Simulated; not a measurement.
Screening note. At an interface, oxygen moves towards the element that binds it most strongly. Formation energy per oxygen atom ranks the binary oxides, and the reference for it cancels in every difference.

The yardstick is β-Ga2O3. Reaction per O atom: the row's oxide plus the reference's other element gives the reference oxide plus the row's element.

Levels of theory (unnamed code with an older set of its potentials): ΔH_f: r²SCAN, 0 K, against the elements in the same set-up, no fitted corrections; the partner's electronegativity: pymatgen's element table.

Not checked to be the ambient phase: Ti2O3 (corundum); Ti3O (P-31c, hP16). Ti2O3 and RuO2 were run without magnetic moments or a Hubbard term. Spin–orbit coupling is left out unless named. No other phase of the formula is at hand at the same level beside Ti2O3 (corundum), Ti3O (P-31c, hP16). ΔH_f counts from the lowest computed solid of each element, oxygen or nitrogen as a molecular crystal: Ga (Cmce), Ge (Fd-3m), Hf (P6_3/mmc), La (P6_3/mmc), O (C2/m, antiferromagnetic), Ru (P6_3/mmc), Si (Fd-3m), Ti (P6/mmm).

```tsv
crystal	ΔH_f (eV/atom)	atoms per O	electronegativity of the partner (Pauling)	measured ΔH_f (eV/atom)
α-quartz SiO2	−2.991	1.500	1.90	–
Ti2O3 (corundum)	−3.134	1.667	1.54	–
Ti3O (P-31c, hP16)	−1.512	4.000	1.54	–
GeO2 (rutile)	−1.783	1.500	2.01	–
RuO2 (rutile)	−1.150	1.500	2.20	−1.05
monoclinic HfO2	−3.769	1.500	1.30	–
β-Ga2O3, reference	−2.060	1.667	1.81	–
La2O3 (P-3m1)	−3.655	1.667	1.10	−3.72
```

Definitions used: energy per O = ΔH_f × atoms per O; reaction energy = reference − row (positive: the row is not reduced).

Q: Compute energy per O and reaction energy for Ti2O3 (corundum), showing the steps.

A: 
energy per O: −3.134 × 1.667 = −5.224 eV; reaction energy: (−3.434) − (−5.224) = 1.79 eV.

Q: Which order results for reaction energy (most stable first)?

A: The same steps for every row:

| crystal | energy per O (eV) | reaction energy (eV) |
|---|---|---|
| α-quartz SiO2 | −4.487 | 1.05 |
| Ti2O3 (corundum) | −5.224 | 1.79 |
| Ti3O (P-31c, hP16) | −6.048 | 2.61 |
| GeO2 (rutile) | −2.675 | −0.76 |
| RuO2 (rutile) | −1.725 | −1.71 |
| monoclinic HfO2 | −5.654 | 2.22 |
| β-Ga2O3, reference | −3.434 | 0.00 |
| La2O3 (P-3m1) | −6.093 | 2.66 |

By reaction energy (most stable first): La2O3 (2.66 ± 0.071) ≈ Ti3O (P-31c, hP16) (2.61 ± 0.16), monoclinic HfO2 (2.22 ± 0.065), Ti2O3 (corundum) (1.79 ± 0.071), α-quartz SiO2 (1.05 ± 0.065), β-Ga2O3 (0.00 ± 0.071), GeO2 (−0.76 ± 0.065), RuO2 (−1.71 ± 0.065). The ± follows from allowances picked for this note (ΔH_f 0.04 eV/atom, 0.025 eV on the figure itself), carried to first order and added in quadrature, each row's own inputs moving alone; ≈ joins neighbours closer than their two ± added in quadrature. On this figure 5 of 7 candidates do clearly better than the reference.

Q: How does energy per O vary with the partner's electronegativity across these crystals?

A: Energy per O rises with the partner's electronegativity in these rows (rank correlation 0.93 over 8 rows). The usual reason: electropositive partners give up charge most readily and bind oxygen hardest.

Not reduced by the reference's element: α-quartz SiO2, Ti2O3 (corundum), Ti3O (P-31c, hP16), monoclinic HfO2, La2O3 (the elements of such rows can in turn scavenge oxygen from β-Ga2O3). Reduced: GeO2, RuO2.

ΔH_f, computed minus measured: RuO2 −0.10 eV/atom, La2O3 +0.07 eV/atom.

Lower oxides of the row's element, ternary and intermetallic products and entropy are ignored and can undo a positive result. Uncorrected formation energies carry the functional's error for the molecule, which cancels in the reaction energy. Phases over 50 meV/atom above the lowest one at hand were not drawn (by r²SCAN where it compared them, else by the largest value; a layered or molecular lowest phase counts only with a dispersion term); other phases could lie lower still. Rows were sampled with a lean to familiar crystals, related or not, whatever their agreement with measurement; tables with many equal figures were not kept. Limits of the draw: ΔH_f under −0.1 eV/atom; for ΔH_f, runs without a dispersion term, and no Mn. Titanium counts from its ω phase (P6/mmm), the lowest one computed, not from the hcp metal of room temperature. As a rule kept out of such tables: 4f compounds, cells found unstable in the tests at hand, cells close to a higher symmetry, and runs set to a pressure or over 12 % in volume from the crystal's fullest run. A dash marks a value that is not given here.

A measured value of the kinds listed is shown where the reference table holds a checked lead value of that kind for the structure, not marked there as doubtful, approximate or recalled, whatever its agreement with ours; values from the Materials Project, the COD, web pages and sources after 2024 are not used, and direct gaps only where our runs find the gap direct. Measured values: RuO2 ΔH_f (room temperature; 298 K), as given in arXiv:1811.08952. La2O3 ΔH_f (room temperature; 298 K), as given in Zhang et al. 2018, doi:10.1038/s41524-018-0065-z. Differences from them hold thermal and zero-point effects unless the basis says static lattice.
